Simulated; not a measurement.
With plane-wave PAW PBE, PtS₂ in the CdI2 type structure (P-3m1) relaxes to a = 3.577 Å, c = 6.466 Å. Pt has 6 nearest neighbours from 2.40 Å (octahedral); S has 3 nearest neighbours from 2.40 Å (trigonal pyramidal). Its formation energy from the elements is -0.38 eV/atom, with no fitted shifts.

The Kohn–Sham gap is 1.46 eV (indirect).

Measured, for comparison: gap (eV) 0.70 [bulk, cited; temperature not stated; as given in Two-dimensional noble-metal chalcogenides and phosphochalcogenides, Angew. Chem. Int. Ed. (2020), anie201914886, PMC7463173] against 1.46 (no spin–orbit coupling); a (Å) 3.542 [temperature not stated; as given in Torbjörn Björkman, The Journal of Chemical Physics (2014), arXiv:1406.2436] against 3.577; c (Å) 5.036 [temperature not stated; as given in Torbjörn Björkman, The Journal of Chemical Physics (2014), arXiv:1406.2436] against 6.466 (so far off that another phase or state, or a fault of the measured value, is possible). The calculation is for a static lattice.

The PBE relaxation kept the symmetry of its start. The run is not spin-polarised. The volume lies over 15 % above that of the usual cell of this phase: another minimum, or an error of the functional. A crystal of weakly bound layers computed without a dispersion correction: the cell and the soft elastic constants depend strongly on that. The references are the lowest solids computed at this level, not always the standard phases. Spin–orbit coupling is left out wherever it is not named.

Potentials: the earlier of the program's two PAW sets.
